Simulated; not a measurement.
**ScIr2: computed property card**

ScIr2:
```cif
data_Ir16Sc8
_chemical_formula_sum 'Sc8 Ir16'
_space_group_name_H-M_alt 'Fd-3m :1'
_space_group_IT_number 227
_space_group_name_Hall 'F 4d 2 3 -1d'
_cell_length_a 7.27472
_cell_length_b 7.27472
_cell_length_c 7.27472
_cell_angle_alpha 90.000
_cell_angle_beta 90.000
_cell_angle_gamma 90.000
loop_
_atom_site_label
_atom_site_type_symbol
_atom_site_symmetry_multiplicity
_atom_site_Wyckoff_symbol
_atom_site_fract_x
_atom_site_fract_y
_atom_site_fract_z
_atom_site_occupancy
Sc1 Sc 8 b 0.50000 0.50000 0.50000 1
Ir1 Ir 16 c 0.12500 0.12500 0.12500 1
```
(The calculation used a cell of 6 atoms; values per cell refer to that cell.)

Space group Fd-3m (No. 227), cubic Laves (MgCu2 type); conventional cell a = b = c = 7.2747 Å, α = β = γ = 90.00°.

Method: plane-wave PAW LDA. The cell and atoms are relaxed at this level. Other levels are named where they apply.

Cell and energy:

```yaml
volume_per_atom: 16.04 Å³
density: 14.82 g/cm³
Formation energy from the elements (no fitted shifts): -0.74 eV/atom
```

Electronic structure:

```yaml
electronic_character: metallic (no gap)
Density of states at the Fermi level: 0.53 states/eV per atom (mean over ±0.08 eV)
```

Mechanics:

```yaml
Bulk modulus (Birch–Murnaghan fit): 251 GPa
Pressure derivative B′: 4.6
Elastic constants (relaxed ions, GPa): C11 = 361, C12 = 197, C44 = 141
mechanical_stability: stable (all eigenvalues of C positive)
hill_bulk_and_shear_moduli: 252 and 114 GPa
Young's modulus: 296 GPa
Poisson's ratio: 0.30
debye_temperature_from_the_elastic_constants: 365 K
```

Phonons:

```yaml
highest_zone_centre_frequency: 272 cm⁻¹
zone_centre_stability: unstable, softest mode 52i cm⁻¹
```

Measured values beside these (the calculation is for a static lattice, so differences also hold thermal and zero-point effects unless the basis says static lattice):

```tsv
quantity	measured	LDA	basis and source
ΔH_f (eV/atom)	-0.69	-0.74	room temperature; 298 K; as given in Amanda Wang, Ryan Kingsbury, Matthew McDermott et al., Scientific Reports (2021), doi:10.1038/s41598-021-94550-5
```

The workflow started from a Materials Project entry (that database holds measured and hypothetical structures alike); the Crystallography Open Database files this formula in space group No. 227, but the cells were not matched. Its standing as an ambient phase is unchecked. The cell was relaxed with LDA under the symmetry of its start. No spin polarisation was allowed. As this level gives no gap, shear constants depend on the k-mesh and smearing (Fermi–Dirac, 0.1 eV here). As this level gives no gap, phonon frequencies hold no LO–TO term and depend on the k-mesh and smearing (Fermi–Dirac, 0.1 eV here). The references are the lowest solids computed at this level, not always the standard phases. Scalar-relativistic: spin–orbit coupling is off unless named, which matters more the heavier the elements.

Potentials: the later of the program's two PAW sets.
